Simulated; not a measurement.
Ca (fcc (Cu type), Fm-3m) is relaxed with plane-wave PAW PBEsol. What lattice parameters of the conventional cell result?

a = 5.455 Å.

Measured, for comparison: a (Å) 5.553 [static lattice; 0 K; as given in Gábor I. Csonka, John P. Perdew, Adrienn Ruzsinszky et al., Physical Review B (2009), arXiv:0903.4037] against 5.455. The calculation is for a static lattice.

Symmetry was held in the PBEsol relaxation.

Potentials: the later of the program's two PAW sets.
